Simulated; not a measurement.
# AlBH₂ (singlet): the correlation ladder at distance B1–H3 = 2.230 Å, cc-pVDZ, part 2 of 2

Gaussian basis; cc-pVDZ, core rule «outside noble gas», up to 6 orbitals frozen. Earlier steps stand in the parts before.

## 8. CCSDT(Q) on UHF

File in.yaml:

```yaml
crystal:
  periodic: [false, false, false]
  atoms:
    - {symbol: B, position_ang: [0.000000, -0.021607, 1.470453]}
    - {symbol: Al, position_ang: [0.000000, -0.021607, -0.769998]}
    - {symbol: H, position_ang: [0.000000, 1.836720, 2.703142]}
    - {symbol: H, position_ang: [0.000000, -1.026587, 2.137089]}
basis:
  gaussian: {orbitals: cc-pVDZ}
magnetization: {spin_polarized: true, initial_magnetization: 0}
correlation: {method: ccsdt_q, electrons: outside_noble_gas}
```

Run with:

```bash
> dft run in.yaml --threads 1 --pin off --events-out ev --progress --plain --max-ram 2393MiB
```

What it wrote, shortened:

```text
Functional definition: HF
  name "HF"
  cite "Fock, Z. Phys. 61, 126 (1930) doi:10.1007/BF01340294"
  parent pbe
[...]
769 factors; integrals over basis functions are off by at most 1.7e-7 eV
[...]
mean field -7281.21719804 eV, -267.5797966416 hartree, gradient 4.3e-6 eV, S^2 1.121213; 25 other end points of the search recorded, 0 dependent functions left out
determinant -7281.21719804 eV, -267.5797966416 hartree, with singles and doubles -7285.36616424 eV, -267.7322683372 hartree
determinant -7280.74626226 eV, -267.5624900708 hartree, with singles and doubles -7284.60642157 eV, -267.7043483091 hartree
determinant -7280.09806081 eV, -267.5386691070 hartree, with singles and doubles -7284.28635494 eV, -267.6925860774 hartree
determinant -7279.41752744 eV, -267.5136599671 hartree, with singles and doubles -7283.35266110 eV, -267.6582734618 hartree
[...]
determinant -7281.21719804 eV, -267.5797966416 hartree, with singles and doubles -7285.47295409 eV, -267.7361927920 hartree
determinant -7281.17435814 eV, -267.5782223045 hartree, with singles and doubles -7285.46916701 eV, -267.7360536191 hartree
determinant -7280.65407053 eV, -267.5591020874 hartree, with singles and doubles -7285.52637070 eV, -267.7381558162 hartree
6 core orbitals not correlated: weight in the atoms' cores, before any rotation towards them, 1.000 or more for the frozen orbitals, at most 0.000 for the correlated occupied ones
reference -7281.21719804 eV, -267.5797966416 hartree; 4, 4 occupied and 32, 32 virtual orbitals, 769 factors
second order -2.70878134 eV of doubles, -0.00000000 eV of singles
cycle   1  -3.34133768 eV  change   -6.3e-1 eV  update   9.6e-2
[...]
cycle  38  -4.52343087 eV  change   -5.8e-7 eV  update   9.0e-7
perturbative correction -0.01586655 eV, -0.0005830848 hartree
Total energy: -7285.75649545 eV, -267.7466127447 hartree
```

Run time: 32 s. Hardware: 1 thread of Arm Neoverse V1, shared host.

From the report: ⟨S²⟩ of the determinant 1.121 (pure singlet: 0.00); correlation -4.5393 eV; T1 0.165; largest double amplitude 0.13. The determinant is far from a pure spin state, so its energy mixes those of several spin states (harmless only where they are near-degenerate, as at dissociation).

## 9. CASSCF and MRCISD+Q, 2 electrons in 2 orbitals

Edit in.yaml of step 8 so:

```diff
@@ -9,3 +9,2 @@
   gaussian: {orbitals: cc-pVDZ}
-magnetization: {spin_polarized: true, initial_magnetization: 0}
-correlation: {method: ccsdt_q, electrons: outside_noble_gas}
+correlation: {method: fic_mrcisd_q, electrons: outside_noble_gas, active_space: {window: {electrons: 2, orbitals: 2}}}
```

Same command.

What it wrote, shortened:

```text
Functional definition: HF
  name "HF"
  cite "Fock, Z. Phys. 61, 126 (1930) doi:10.1007/BF01340294"
  parent pbe
[...]
402 factors; integrals over basis functions are off by at most 1.5e-3 eV
[...]
mean field -7280.65406534 eV, -267.5591018967 hartree, gradient 2.1e-6 eV, S^2 0.000000; 3 other end points of the search recorded, 0 dependent functions left out; unrestricted orbitals would lower it
reference -7280.65406534 eV, -267.5591018967 hartree; 10, 10 occupied and 32, 32 virtual orbitals, 402 factors
state -7281.79728130 eV, -267.6011143083 hartree
contracted CI cycle   1: correlation 0.00000000 eV, 0.0000000000 hartree, residual 1.25e1 eV
contracted CI cycle   2: correlation -3.43683790 eV, -0.1263014634 hartree, residual 2.02e0 eV
contracted CI cycle   3: correlation -3.54975228 eV, -0.1304509903 hartree, residual 6.55e-1 eV
[...]
contracted CI cycle   5: correlation -4.12025329 eV, -0.1514165156 hartree, residual 1.60e-1 eV
contracted CI cycle   6: correlation -4.12110984 eV, -0.1514479933 hartree, residual 8.22e-2 eV
contracted CI cycle   7: correlation -4.12135570 eV, -0.1514570283 hartree, residual 4.31e-2 eV
contracted CI cycle   8: correlation -4.12141802 eV, -0.1514593187 hartree, residual 1.94e-2 eV
contracted CI cycle   9: correlation -4.12142909 eV, -0.1514597253 hartree, residual 8.15e-3 eV
contracted CI cycle  10: correlation -4.12143089 eV, -0.1514597915 hartree, residual 3.17e-3 eV
contracted CI cycle  11: correlation -4.12143116 eV, -0.1514598017 hartree, residual 1.25e-3 eV
contracted CI cycle  12: correlation -4.12143121 eV, -0.1514598033 hartree, residual 5.32e-4 eV
state -7280.99188691 eV, -267.5715166102 hartree; corrected -7285.76504869 eV, -267.7469270706 hartree
state -7281.79728130 eV, -267.6011143083 hartree; corrected -7285.77307245 eV, -267.7472219381 hartree
Total energy: -7285.77307245 eV, -267.7472219381 hartree
```

Run time: 1.4 s. Hardware: 1 thread of Arm Neoverse V1, shared host.

From the report: 4 determinants; active occupations 1.82, 0.18.

## 10. CASSCF and NEVPT2, 2 electrons in 2 orbitals

Edit in.yaml of step 9 so:

```diff
@@ -9,2 +9,2 @@
   gaussian: {orbitals: cc-pVDZ}
-correlation: {method: fic_mrcisd_q, electrons: outside_noble_gas, active_space: {window: {electrons: 2, orbitals: 2}}}
+correlation: {method: sc_nevpt2, electrons: outside_noble_gas, active_space: {window: {electrons: 2, orbitals: 2}}}
```

Launched as before.

What it wrote, shortened:

```text
Functional definition: HF
  name "HF"
  cite "Fock, Z. Phys. 61, 126 (1930) doi:10.1007/BF01340294"
  parent pbe
[...]
402 factors; integrals over basis functions are off by at most 1.5e-3 eV
[...]
mean field -7280.65406534 eV, -267.5591018967 hartree, gradient 2.1e-6 eV, S^2 0.000000; 3 other end points of the search recorded, 0 dependent functions left out; unrestricted orbitals would lower it
reference -7280.65406534 eV, -267.5591018967 hartree; 10, 10 occupied and 32, 32 virtual orbitals, 402 factors
state -7281.79728130 eV, -267.6011143083 hartree
state -7281.79728130 eV, -267.6011143083 hartree; corrected -7284.64849071 eV, -267.7058943214 hartree
state -7281.12609897 eV, -267.5764488126 hartree
state -7281.12609897 eV, -267.5764488126 hartree; corrected -7284.24568975 eV, -267.6910916591 hartree
state -7281.79728130 eV, -267.6011143083 hartree; corrected -7284.64849071 eV, -267.7058943214 hartree
state -7280.99188691 eV, -267.5715166102 hartree
state -7280.99188691 eV, -267.5715166102 hartree; corrected -7284.18777824 eV, -267.6889634504 hartree
state -7281.79728130 eV, -267.6011143083 hartree; corrected -7284.64849071 eV, -267.7058943214 hartree
Total energy: -7284.64849071 eV, -267.7058943214 hartree
```

Wall time 0.93 s (1 thread of Arm Neoverse V1, shared host).

From the report: 4 determinants; active occupations 1.82, 0.18.

## 11. CASSCF and MRCISD+Q, 8 electrons in 10 orbitals

Edit in.yaml of step 10 so:

```diff
@@ -9,2 +9,2 @@
   gaussian: {orbitals: cc-pVDZ}
-correlation: {method: sc_nevpt2, electrons: outside_noble_gas, active_space: {window: {electrons: 2, orbitals: 2}}}
+correlation: {method: fic_mrcisd_q, electrons: outside_noble_gas, active_space: {window: {electrons: 8, orbitals: 10}, shells: [{species: Al, l: s, shell: 3}, {species: Al, l: p, shell: 3}, {species: B, l: s, shell: 2}, {species: B, l: p, shell: 2}, {species: H, l: s, shell: 1}]}}
```

Launched as before.

What it wrote, shortened:

```text
Functional definition: HF
  name "HF"
  cite "Fock, Z. Phys. 61, 126 (1930) doi:10.1007/BF01340294"
  parent pbe
[...]
769 factors; integrals over basis functions are off by at most 1.7e-7 eV
[...]
mean field -7280.65407053 eV, -267.5591020874 hartree, gradient 2.1e-6 eV, S^2 0.000000; 3 other end points of the search recorded, 0 dependent functions left out; unrestricted orbitals would lower it
reference -7280.65407053 eV, -267.5591020874 hartree; 10, 10 occupied and 32, 32 virtual orbitals, 769 factors
state -7283.80699667 eV, -267.6749699858 hartree
contracted CI cycle   1: correlation 0.00000000 eV, 0.0000000000 hartree, residual 9.54e0 eV
contracted CI cycle   2: correlation -1.72887259 eV, -0.0635348958 hartree, residual 2.25e0 eV
contracted CI cycle   3: correlation -1.82643967 eV, -0.0671204199 hartree, residual 5.24e-1 eV
contracted CI cycle   4: correlation -1.83142164 eV, -0.0673035037 hartree, residual 1.32e-1 eV
contracted CI cycle   5: correlation -1.83174023 eV, -0.0673152120 hartree, residual 3.46e-2 eV
contracted CI cycle   6: correlation -1.83176193 eV, -0.0673160094 hartree, residual 9.34e-3 eV
contracted CI cycle   7: correlation -1.83176354 eV, -0.0673160683 hartree, residual 2.61e-3 eV
contracted CI cycle   8: correlation -1.83176367 eV, -0.0673160731 hartree, residual 7.91e-4 eV
state -7283.80699667 eV, -267.6749699858 hartree; corrected -7285.72234984 eV, -267.7453579165 hartree
Total energy: -7285.72234984 eV, -267.7453579165 hartree
Checks for a lower state left out: starts, orbital_swaps
```

It took 8 s on 1 thread of Arm Neoverse V1, shared host; peak memory 0.55 GiB.

From the report: 22,148 determinants; active occupations 1.98, 1.95, 1.87, 1.82, 0.18, 0.07, 0.06, 0.03, 0.02, 0.02.

## 12. CASSCF and NEVPT2, 8 electrons in 10 orbitals

File in.yaml:

```yaml
crystal:
  periodic: [false, false, false]
  atoms:
    - {symbol: B, position_ang: [0.000000, -0.021607, 1.470453]}
    - {symbol: Al, position_ang: [0.000000, -0.021607, -0.769998]}
    - {symbol: H, position_ang: [0.000000, 1.836720, 2.703142]}
    - {symbol: H, position_ang: [0.000000, -1.026587, 2.137089]}
basis:
  gaussian: {orbitals: cc-pVDZ}
correlation: {method: sc_nevpt2, electrons: outside_noble_gas, active_space: {window: {electrons: 8, orbitals: 10}, shells: [{species: Al, l: s, shell: 3}, {species: Al, l: p, shell: 3}, {species: B, l: s, shell: 2}, {species: B, l: p, shell: 2}, {species: H, l: s, shell: 1}]}}
```

The command is unchanged.

What it wrote:

```text
Functional definition: HF
  name "HF"
  cite "Fock, Z. Phys. 61, 126 (1930) doi:10.1007/BF01340294"
  parent pbe
  exchange = exact_x
  correlation = 0
769 factors; integrals over basis functions are off by at most 1.7e-7 eV
mean field evaluation 1: about -7279.2321 eV, gradient 1.2e1 eV
mean field evaluation 2: about -7279.2326 eV, gradient 1.2e1 eV
mean field evaluation 4: about -7280.6071 eV, gradient 1.7e0 eV
mean field evaluation 8: about -7280.6541 eV, gradient 1.4e-3 eV
mean field evaluation 16: about -7276.6924 eV, gradient 7.9e-1 eV
mean field evaluation 32: about -7276.7024 eV, gradient 1.7e-2 eV
mean field -7280.65407053 eV, -267.5591020874 hartree, gradient 2.1e-6 eV, S^2 0.000000; 3 other end points of the search recorded, 0 dependent functions left out; unrestricted orbitals would lower it
reference -7280.65407053 eV, -267.5591020874 hartree; 10, 10 occupied and 32, 32 virtual orbitals, 769 factors
state -7283.80699667 eV, -267.6749699858 hartree
state -7283.80699667 eV, -267.6749699858 hartree; corrected -7285.13071659 eV, -267.7236157958 hartree
Total energy: -7285.13071659 eV, -267.7236157958 hartree
Checks for a lower state left out: starts, orbital_swaps
```

Wall time 4.9 s (1 thread of Arm Neoverse V1, shared host).

From the report: 22,148 determinants; active occupations 1.98, 1.95, 1.87, 1.82, 0.18, 0.07, 0.06, 0.03, 0.02, 0.02.

## 13. Natural occupations

Natural occupations of the CASSCF valence state about the gap (report; correlated orbitals 1 to 10): 1.980, 1.949, 1.868, 1.819, 0.180, 0.070, 0.063, 0.031, 0.021, 0.019. The count of effectively unpaired electrons, Σ n²(2 − n)², is 0.33; a single determinant of this spin has 0.

## 14. The ladder

The yardstick is RCCSDT(Q), where the cluster series has nearly closed. Rows without a time come out of other runs: HF, MP2 and CCSD of CCSD(T), CCSDT of CCSDT(Q), CASSCF and MRCISD of the multireference runs.

Differences are taken before rounding.

```csv
method,energy from the lowest RHF (kJ/mol),from RCCSDT(Q) (kJ/mol),time
RHF,0.0,+492.5,
UHF,-54.3,+438.2,
RMP2,-343.5,+149.0,
UMP2,-315.7,+176.8,
CISD,-422.7,+69.8,0.69 s
RCCSD,-470.2,+22.4,
UCCSD,-465.0,+27.6,
RCCSD(T),-487.6,+4.9,0.69 s
UCCSD(T),-482.3,+10.2,8 s
BCCD(T),-487.3,+5.2,0.81 s
RCCSDT,-491.5,+1.0,
UCCSDT,-490.8,+1.7,
RCCSDT(Q),-492.5,0,3.4 s
UCCSDT(Q),-492.3,+0.2,32 s
CASSCF pair,-110.3,+382.2,
NEVPT2 pair,-385.4,+107.1,0.93 s
MRCISD pair,-454.2,+38.3,
MRCISD+Q pair,-493.9,-1.4,1.4 s
CASSCF valence,-304.2,+188.3,
NEVPT2 valence,-431.9,+60.6,4.9 s
MRCISD valence,-480.9,+11.6,
MRCISD+Q valence,-489.0,+3.5,8 s
```

Among the levels timed on like hardware and quicker than the yardstick, those that no quicker one beats, quickest first: RCCSD(T) (0.69 s, +4.9 kJ/mol); MRCISD+Q pair (1.4 s, -1.4 kJ/mol).

## 15. Outcome

What follows sums up all 2 parts.

| quantity | value |
| --- | --- |
| RCCSDT(Q) below the RHF energy | -5.1045 eV |
| RMP2 from RCCSDT(Q) | +149.0 kJ/mol |
| UMP2 from RCCSDT(Q) | +176.8 kJ/mol |
| RCCSD from RCCSDT(Q) | +22.4 kJ/mol |
| RCCSD(T) from RCCSDT(Q) | +4.9 kJ/mol |
| UCCSD(T) from RCCSDT(Q) | +10.2 kJ/mol |
| UCCSDT(Q) from RCCSDT(Q) | +0.2 kJ/mol |
| NEVPT2 pair from RCCSDT(Q) | +107.1 kJ/mol |
| MRCISD+Q pair from RCCSDT(Q) | -1.4 kJ/mol |
| NEVPT2 valence from RCCSDT(Q) | +60.6 kJ/mol |
| levels within 1 kcal/mol (43 meV) | RCCSDT, UCCSDT, UCCSDT(Q), MRCISD+Q pair, MRCISD+Q valence |
| T1 diagnostic | 0.032 |
| effectively unpaired electrons | 0.33 |

What this shows: RCCSD(T) misses by +4.9 kJ/mol, 1.0 % of the correlation energy. CCSD(T) misses by +4.9 kJ/mol on the restricted determinant and by +10.2 kJ/mol on the unrestricted one; the two need not hold the same state or core. The occupations show some static correlation. Of the multireference levels listed MRCISD+Q pair comes nearest in total energy (-1.4 kJ/mol), which doesn't show that its space is the better one. These misses are within one basis, not against nature.

For cost: MRCISD+Q pair gets within 1.4 kJ/mol in 1.4 s, where RCCSDT(Q) took 3.4 s; the quickest level in the cost chart, RCCSD(T), takes 0.69 s and misses by 4.9 kJ/mol.
